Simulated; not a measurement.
Here is the system:

Mg2Sn:
```xyz
3
Lattice="0.0000 3.4082 3.4082 3.4082 0.0000 3.4082 3.4082 3.4082 0.0000" Properties=species:S:1:pos:R:3 pbc="T T T"
Mg     1.7041     1.7041     1.7041
Mg     5.1124     5.1124     5.1124
Sn     0.0000     0.0000     0.0000
```

This is the PBE-relaxed structure.

Problem. All from the unnamed program at the PBE level (PAW), unless another level is named. Give the Poisson's ratio.

Solution. 0.23.

Problem. And the elastic constants (relaxed ions, GPa)?

Solution. C11 = 69.6, C12 = 25.8, C44 = 29.3.

Space group Fm-3m (fluorite or antifluorite type). Symmetry was held in the PBE relaxation; of distortions, only those at the zone centre were tested. The measured gap is 0.36 eV (indirect, Γ–X; temperature not stated; as given in Byungki Ryu, Sungjin Park, Eun-Ae Choi et al., Journal of the Korean Physical Society (2019), arXiv:1905.06140), which this level misses. As this level gives no gap, shear constants depend on the k-mesh and smearing (Fermi–Dirac, 0.1 eV here). Spin–orbit coupling is left out wherever it is not named.

Potentials: the later of the program's two PAW sets.
